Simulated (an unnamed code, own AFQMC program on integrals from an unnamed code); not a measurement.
# SiH2O (triplet): quantum Monte Carlo beside coupled cluster at distance O1–H3 along a hydrogen transfer = 0.960 Å, cc-pVTZ, part 2 of 2

unnamed code, Gaussian basis, and an in-house AFQMC program on its integrals; all values are calculated; cc-pVTZ, frozen cores. The steps go on from the part before.

## (9) CCSD(T) on UHF

The input, in.yaml:

```yaml
crystal:
  periodic: [false, false, false]
  atoms:
    - {symbol: O, position_ang: [-0.862555, -0.231644, 0.000000]}
    - {symbol: H, position_ang: [-1.111864, 0.694932, 0.000000]}
    - {symbol: H, position_ang: [0.096974, -0.231644, 0.000000]}
    - {symbol: Si, position_ang: [1.877445, -0.231644, 0.000000]}
basis:
  gaussian: {orbitals: "def2-QZVPP.json"}
magnetization: {spin_polarized: true, initial_magnetization: 2}
correlation: {method: ccsd_t, electrons: outside_noble_gas}
```

Started as:

```
$ dft run in.yaml --threads 1 --pin off --events-out ev --progress --plain --max-ram 16896MiB --backend cuda --devices 0, --max-vram 18GiB
```

Log:

```text
Functional definition: HF
  name "HF"
  cite "Fock, Z. Phys. 61, 126 (1930) doi:10.1007/BF01340294"
  parent pbe
  exchange = exact_x
  correlation = 0
1130 factors; integrals over basis functions are off by at most 1.3e-3 eV
mean field evaluation 1: about -9925.7722 eV, gradient 2.7e1 eV
mean field evaluation 2: about -9925.7734 eV, gradient 2.7e1 eV
mean field evaluation 4: about -9929.0092 eV, gradient 2.4e0 eV
mean field evaluation 8: about -9929.0962 eV, gradient 1.6e-1 eV
mean field evaluation 16: about -9929.0945 eV, gradient 5.5e-1 eV
mean field evaluation 32: about -9929.1518 eV, gradient 2.4e-1 eV
mean field evaluation 64: about -9929.0968 eV, gradient 4.4e-6 eV
mean field evaluation 96: about -9929.1165 eV, gradient 1.6e-1 eV
mean field evaluation 128: about -9929.0991 eV, gradient 9.4e-1 eV
mean field evaluation 160: about -9929.0488 eV, gradient 1.5e0 eV
mean field evaluation 192: about -9929.0376 eV, gradient 1.6e-2 eV
mean field evaluation 224: about -9924.1753 eV, gradient 6.3e-2 eV
mean field evaluation 256: about -9924.1697 eV, gradient 2.4e-2 eV
mean field evaluation 288: about -9923.4685 eV, gradient 2.4e-3 eV
mean field evaluation 320: about -9929.1575 eV, gradient 4.4e-3 eV
mean field evaluation 352: about -9925.0487 eV, gradient 6.0e0 eV
mean field evaluation 384: about -9924.1695 eV, gradient 4.6e-2 eV
mean field evaluation 416: about -9924.5601 eV, gradient 8.4e-1 eV
mean field evaluation 448: about -9929.1566 eV, gradient 2.9e-2 eV
mean field evaluation 480: about -9929.0369 eV, gradient 8.3e-3 eV
mean field evaluation 512: about -9924.3874 eV, gradient 1.3e0 eV
mean field evaluation 544: about -9923.5852 eV, gradient 3.2e0 eV
mean field evaluation 576: about -9929.0354 eV, gradient 1.2e-1 eV
mean field -9929.15751776 eV, -364.8898085529 hartree, gradient 1.5e-6 eV, S^2 2.017124; 14 other end points of the search recorded, 0 dependent functions left out
determinant -9929.15751776 eV, -364.8898085529 hartree, with singles and doubles -9939.45724797 eV, -365.2683166570 hartree
determinant -9929.09676577 eV, -364.8875759587 hartree, with singles and doubles -9939.46311530 eV, -365.2685322772 hartree
determinant -9929.03694543 eV, -364.8853776015 hartree, with singles and doubles -9939.39860502 eV, -365.2661615680 hartree
determinant -9929.15751776 eV, -364.8898085529 hartree, with singles and doubles -9939.26916242 eV, -365.2614046402 hartree
determinant -9929.09676577 eV, -364.8875759587 hartree, with singles and doubles -9939.27245648 eV, -365.2615256948 hartree
determinant -9929.03694543 eV, -364.8853776015 hartree, with singles and doubles -9939.20586227 eV, -365.2590784028 hartree
6 core orbitals not correlated: weight in the atoms' cores, before any rotation towards them, 1.000 or more for the frozen orbitals, at most 0.000 for the correlated occupied ones
reference -9929.09676577 eV, -364.8875759587 hartree; 7, 5 occupied and 174, 176 virtual orbitals, 1130 factors
second order -9.71520938 eV of doubles, -0.00000000 eV of singles
cycle   1  -10.17569181 eV  change   -1.1e-6 eV  update   2.1e-6
perturbative correction -0.38769301 eV, -0.0142474555 hartree
Total energy: -9939.66015060 eV, -365.2757731910 hartree
```

Run time: 16 s. Hardware: 1 × NVIDIA H100 80GB HBM3 with 1 thread of AMD EPYC 7R13 (Zen 3), shared host; peak host memory 1 GiB.

From the report: ⟨S²⟩ of the determinant 2.019 (pure triplet: 2.00); correlation -10.5634 eV; T1 0.014; largest double amplitude 0.06.

## (10) wB97M-V (unrestricted)

Edit in.yaml of step 9 so:

```diff
@@ -8,4 +8,5 @@
 basis:
-  gaussian: {orbitals: "def2-QZVPP.json"}
+  gaussian: {orbitals: cc-pVTZ}
 magnetization: {spin_polarized: true, initial_magnetization: 2}
-correlation: {method: ccsd_t, electrons: outside_noble_gas}
+hamiltonian: {xc: {name: wB97M-V}}
+output: {orbitals: {seedname: orbitals}}
```

Started as:

```
$ dft run in.yaml --threads 1 --pin off --events-out ev --progress --plain --max-ram 5632MiB --backend cpu
```

Log:

```text
Functional definition: wB97M-V
  name "wB97M-V"
  cite "Mardirossian & Head-Gordon, J. Chem. Phys. 144, 214110 (2016) doi:10.1063/1.4952647"
  cite "Becke, J. Chem. Phys. 107, 8554 (1997) doi:10.1063/1.475007"
  cite "Vydrov & Van Voorhis, J. Chem. Phys. 133, 244103 (2010) doi:10.1063/1.3521275"
  # Of w^i u^j: cxij and so on, Table III.
  parameter omega = 0.3/bohr
  parameter cx = 0.15
  parameter cx01 = 1.007
  parameter cx10 = 0.259
  parameter css00 = 0.443
  parameter css04 = -1.437
  parameter css10 = -4.535
  parameter css20 = -3.390
  parameter css43 = 4.278
  parameter cos00 = 1.000
  parameter cos10 = 1.358
  parameter cos20 = 2.924
  parameter cos21 = -8.812
  parameter cos60 = -1.390
  parameter cos61 = 9.142
  parameter b = 6.0
  parameter c = 0.01
  gx(w, u) = 1 - cx + cx01*u + cx10*w
  gss(w, u) = css00 + css04*u^4 + css10*w + css20*w^2 + css43*w^4*u^3
  gos(w, u) = cos00 + cos10*w + (cos20 + cos21*u)*w^2 + (cos60 + cos61*u)*w^6
  exchange = spin_sum(e_x_unif_sr(omega)*gx(b97_w, b97_u_x)) + cx*exact_x_sr(omega) + exact_x_lr(omega)
  correlation = spin_sum(e_c_pw_mod_same_spin*gss(b97_w, b97_u_same))
      + integral(e_c_pw_mod_opposite_spin*gos(b97_w_opposite, b97_u_opposite)) + vv10(b, c)
571 factors; their error is unknown
121 factors; integrals over basis functions are off by at most 1.2e-4 eV
mean field evaluation 1: about -9948.5748 eV, gradient 3.5e1 eV
mean field evaluation 2: about -9945.9267 eV, gradient 4.5e1 eV
mean field evaluation 4: about -9952.8862 eV, gradient 5.1e-1 eV
mean field evaluation 8: about -9952.9012 eV, gradient 1.5e-1 eV
mean field evaluation 16: about -9952.9013 eV, gradient 2.8e-4 eV
mean field evaluation 32: about -9952.9013 eV, gradient 1.8e-2 eV
mean field evaluation 64: about -9952.8738 eV, gradient 1.1e-1 eV
mean field -9952.90431800 eV, -365.7624873658 hartree, gradient 1.9e-6 eV, S^2 2.002315; 4 other end points of the search recorded, 0 dependent functions left out
reference -9952.90434687 eV, -365.7624884266 hartree; 13, 11 occupied and 79, 81 virtual orbitals, 571 factors
Total energy: -9952.90434687 eV, -365.7624884266 hartree
```

Run time: 50 s. Hardware: 1 thread of AMD EPYC 7R13 (Zen 3), shared host; peak memory 0.74 GiB.

From the report: ⟨S²⟩ of the determinant 2.002 (pure triplet: 2.00).

## (11) B2PLYP (unrestricted)

Edit in.yaml of step 10 so:

```diff
@@ -10,3 +10,3 @@
 magnetization: {spin_polarized: true, initial_magnetization: 2}
-hamiltonian: {xc: {name: wB97M-V}}
-output: {orbitals: {seedname: orbitals}}
+hamiltonian: {xc: {name: B2PLYP}}
+correlation: {electrons: outside_noble_gas}
```

Same command.

Log:

```text
Functional definition: B2PLYP
  name "B2PLYP"
  cite "Grimme, J. Chem. Phys. 124, 034108 (2006) doi:10.1063/1.2148954"
  cite "Becke, Phys. Rev. A 38, 3098 (1988) doi:10.1103/PhysRevA.38.3098"
  cite "Lee, Yang & Parr, Phys. Rev. B 37, 785 (1988) doi:10.1103/PhysRevB.37.785"
  parameter a = 0.53
  parameter c = 0.27
  exchange = (1 - a)*b88_x + a*exact_x
  correlation = (1 - c)*lyp_c + c*(mp2_os + mp2_ss)
550 factors; integrals over basis functions are off by at most 1.3e-3 eV
mean field evaluation 1: about -9942.6659 eV, gradient 3.3e1 eV
mean field evaluation 2: about -9942.7050 eV, gradient 3.3e1 eV
mean field evaluation 4: about -9946.6640 eV, gradient 3.0e0 eV
mean field evaluation 8: about -9946.7310 eV, gradient 2.4e-1 eV
mean field evaluation 16: about -9946.7318 eV, gradient 5.8e-4 eV
mean field evaluation 32: about -9946.7356 eV, gradient 2.0e-2 eV
mean field evaluation 64: about -9946.7408 eV, gradient 1.0e-1 eV
mean field evaluation 96: about -9946.7477 eV, gradient 1.5e-6 eV
mean field -9946.74767669 eV, -365.5362349706 hartree, gradient 1.5e-6 eV, S^2 2.008048; 5 other end points of the search recorded, 0 dependent functions left out
6 core orbitals not correlated: weight in the atoms' cores, before any rotation towards them, 1.000 or more for the frozen orbitals, at most 0.000 for the correlated occupied ones
reference -9946.74779088 eV, -365.5362391672 hartree; 7, 5 occupied and 79, 81 virtual orbitals, 550 factors
second order -10.84679481 eV of doubles, -0.00000000 eV of singles
Total energy: -9949.67642548 eV, -365.6438645036 hartree
```

Run time: 16 s. Hardware: 1 thread of AMD EPYC 7R13 (Zen 3), shared host; peak memory 1.6 GiB.

From the report: ⟨S²⟩ of the determinant 2.008 (pure triplet: 2.00).

## (12) Phaseless AFQMC, CISD trial on UHF

It reads the integrals that the CCSD(T) run on this determinant wrote.

Started as:

```
$ afqmc ham --method phaseless --trial cisd --walkers 1600 --populations 20 --least-time 60 --time-step 0.005 --steps-per-block 50 --equilibration-blocks 28 --max-blocks 4000 --target-error 0.00021 --factor-cut 1e-05 --start spin_pure --seed 6923 --release-times 0.24,0.51,0.99,1.62,2.4 --release-step 0.03 --release-every 3 --taylor-order 6
```

Log:

```text
orbitals 86  electrons 7 5  factors 541 of 550
reference energy -364.87901800 Eh
CCSD correlation -0.35089474 Eh in 19 cycles, weight of the determinant in the CISD state 0.8755
energy of the start -365.229213 Eh
 block  time / (1/Eh)  mean weight  energy / Eh
     1     0.250  0.9991  -365.227139
     2     0.500  0.9990  -365.231776
     3     0.750  1.0000  -365.234389
     4     1.000  0.9997  -365.237233
     5     1.250  1.0003  -365.239479
     6     1.500  0.9992  -365.239565
     7     1.750  0.9996  -365.240141
     8     2.000  1.0005  -365.240623
     9     2.250  0.9995  -365.241146
    10     2.500  1.0005  -365.241228
    11     2.750  1.0003  -365.243187
    16     4.000  0.9999  -365.241984
    21     5.250  0.9996  -365.243074
    26     6.500  1.0007  -365.241269
    31     7.750  1.0004  -365.243673
    36     9.000  1.0006  -365.245891
    41    10.250  1.0001  -365.241746
    46    11.500  1.0004  -365.245511
    51    12.750  1.0000  -365.242107
    56    14.000  1.0005  -365.242331
    61    15.250  1.0003  -365.243626
    66    16.500  1.0006  -365.241076
    71    17.750  1.0011  -365.239259
    76    19.000  1.0004  -365.242976
    81    20.250  1.0006  -365.242224
    86    21.500  1.0003  -365.244227
    91    22.750  1.0006  -365.243852
    96    24.000  1.0001  -365.243795
   101    25.250  0.9993  -365.241658
   106    26.500  1.0005  -365.244658
   111    27.750  1.0000  -365.244657
   116    29.000  1.0004  -365.246434
   121    30.250  1.0003  -365.242660
   126    31.500  1.0006  -365.244978
   131    32.750  1.0002  -365.241832
   136    34.000  1.0000  -365.241016
   141    35.250  1.0000  -365.243249
   146    36.500  0.9998  -365.245223
   151    37.750  0.9999  -365.242973
   156    39.000  0.9995  -365.244322
   161    40.250  1.0002  -365.245361
   166    41.500  0.9997  -365.244251
   171    42.750  1.0000  -365.239956
   176    44.000  1.0001  -365.243515
   181    45.250  1.0007  -365.242497
   186    46.500  1.0004  -365.245107
   191    47.750  0.9997  -365.242314
   196    49.000  1.0005  -365.242151
   201    50.250  0.9996  -365.243368
   206    51.500  1.0002  -365.241942
   211    52.750  0.9991  -365.241715
   216    54.000  1.0007  -365.248121
   221    55.250  1.0006  -365.243103
   226    56.500  0.9994  -365.241801
error from the spread of 20 populations
released: time / (1/Eh)  energy / Eh  error  mean overlap
  0.24  -365.243376  0.000161  0.9942
  0.51  -365.243258  0.000097  0.9929
  0.99  -365.243474  0.000130  0.9887
  1.62  -365.243446  0.000166  0.9825
  2.40  -365.243845  0.000224  0.9734
energy -365.243079 +/- 0.000218 Eh
```

Energy -9938.7705 ± 0.0059 eV. Caveats: constraint bias not in the error.

## (13) AFQMC on the ladder

On the UHF determinant, counted from CCSDT(Q) (a yardstick, not exact):

| level | energy (eV) | from CCSDT(Q) (kcal/mol) | statistical error (kcal/mol) |
| --- | --- | --- | --- |
| HF | -9928.8639 | +228.85 |  |
| MP2 | -9937.8236 | +22.23 |  |
| CCSD | -9938.4122 | +8.66 |  |
| CCSD(T) | -9938.7477 | +0.92 |  |
| CCSDT(Q) | -9938.7877 | 0.00 |  |
| Phaseless AFQMC, CISD trial, step 0.005, 1600 walkers | -9938.7705 | +0.40 | 0.14 |

The functionals' totals stand on their own zeros and serve differences with other points: PBE -9948.110 eV; r2SCAN -9952.510 eV; PBE0 -9948.767 eV; B3LYP -9954.920 eV; wB97M-V -9952.904 eV; B2PLYP -9949.676 eV.

## (14) Summary of results

This closing draws on all 2 parts.

```
                                        quantity                  value
                    CCSD(T) on UHF from CCSDT(Q)         +0.92 kcal/mol
Phaseless AFQMC, CISD trial on UHF from CCSDT(Q)  +0.40 ± 0.14 kcal/mol
```

**Reading.** On UHF the phaseless walk with the CISD trial lies +0.40 kcal/mol from CCSDT(Q), within three error bars. Error bars are statistical and leave out the constraint, the time step and what remains of the start.
